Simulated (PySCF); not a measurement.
**SCl2O2 (sulfuryl chloride) at r2SCAN/cc-pVDZ**

What is the vertical ionisation energy of SCl2O2 (sulfuryl chloride) at r2SCAN/cc-pVDZ? Input form: a Python script.

Program for the calculation: PySCF 2.14.0.

2 further runs of the same task are left out: 1 that didn't finish, 1 set aside as unsound or not needed.

**The experiment to reproduce.**

From NIST CCCBDB, for the gas: dipole moment 1.81 D.

The runs below are set against these values where they give the same quantity.

### Step 1. The structure to begin with

SCl2O2 has 5 atoms, charge 0, and is taken as a singlet. As SMILES, `O=S(=O)(Cl)Cl`. The coordinates come from a PBE0-D4/def2-TZVP relaxation.

Bond lengths: O1–S2 1.415 Å, S2–O3 1.416 Å, S2–Cl4 2.013 Å, S2–Cl5 2.013 Å. Angles: O1–S2–O3 123.0°, O1–S2–Cl4 107.8°, O1–S2–Cl5 107.8°, O3–S2–Cl4 107.8°, O3–S2–Cl5 107.8°, Cl4–S2–Cl5 100.5°.

### Step 2. A single-point energy at r2SCAN/cc-pVDZ

The input, job.py:

```python
from pyscf import gto, dft

mol = gto.M(
    atom='''
O      0.866100     0.300300    -1.246600
S     -0.068500     0.126800    -0.197800
O     -1.381700     0.653700    -0.241000
Cl    -0.209600    -1.845200     0.179900
Cl     0.793700     0.764400     1.505600
''',
    basis='cc-pvdz',
    max_memory=1860,
    verbose=3,
)

myscf = dft.RKS(mol, xc='r2scan')
myscf.grids.level = 5
myscf.conv_tol = 1e-10
myscf.kernel()
if not myscf.converged:
    myscf = myscf.newton().run(myscf.mo_coeff, myscf.mo_occ)

etot = myscf.e_tot
print('Final energy', etot)
```

On the command line:

```
$ OMP_NUM_THREADS=1 python job.py
```

Standard output:

```text
converged SCF energy = -1468.82181310141
Final energy -1468.8218131014069
```

It took 34 s on 1 thread of Arm Neoverse V1, shared host; peak memory 0.43 GiB.

### Step 3. The doublet cation

The input, calc.py:

```python
from pyscf import gto, dft

mol = gto.M(
    atom='''
O    0.866100   0.300300  -1.246600
S   -0.068500   0.126800  -0.197800
O   -1.381700   0.653700  -0.241000
Cl  -0.209600  -1.845200   0.179900
Cl   0.793700   0.764400   1.505600
''',
    verbose=3,
    spin=1,
    basis='cc-pvdz',
    max_memory=1860,
    charge=1,
)

mf = dft.UKS(mol, xc='r2scan')
mf.conv_tol = 1e-10
mf.grids.level = 5
mf.kernel()
if not mf.converged:
    mf = mf.newton().run(mf.mo_coeff, mf.mo_occ)

energy = mf.e_tot
print('E(%s) = %.9f' % ('R2SCAN', energy))
```

On the command line:

```
$ OMP_NUM_THREADS=1 python calc.py
```

Standard output:

```text
WARN: HOMO -0.338770273047709 >= LUMO -0.338770273047708

WARN: HOMO -0.402552483141167 >= LUMO -0.401756393893522

converged SCF energy = -1468.39136294805  <S^2> = 0.75645354  2S+1 = 2.0064432
E(R2SCAN) = -1468.391362948
```

It took 96 s on 1 thread of Arm Neoverse V1, shared host; peak memory 0.48 GiB.

### Step 4. Outcome

Level: r2SCAN/cc-pVDZ.

| quantity | value |
| --- | --- |
| singlet SCl2O2: total energy | -1468.82181 Eh |
| singlet SCl2O2: dipole moment | 1.28 D |
| singlet SCl2O2: HOMO energy | -8.53 eV |
| singlet SCl2O2: LUMO energy | -3.71 eV |
| singlet SCl2O2: HOMO–LUMO gap | 4.82 eV |
| doublet cation: total energy | -1468.39136 Eh |
| doublet cation: HOMO energy (highest over α and β) | -15.04 eV |
| doublet cation: LUMO energy (lowest over α and β) | -14.87 eV |
| doublet cation: ⟨S²⟩ | 0.756 |
| vertical ionisation energy (to the doublet cation) | 11.713 eV |

In words: Removing an electron at fixed nuclei costs 11.71 eV (270 kcal/mol). −ε(HOMO) before ionisation, 8.53 eV, is 3.18 eV below this ionisation energy. Mulliken charges (singlet SCl2O2) run from -0.32 on O3 to +0.77 on S2; they depend strongly on the basis. At r2SCAN/cc-pVDZ: Experiment gives 1.81 D for the dipole moment (NIST CCCBDB), so the computed value is 0.53 D (29 %) too low. Mulliken charges (doublet cation) run from -0.12 on O1 to +0.77 on S2; they depend strongly on the basis.
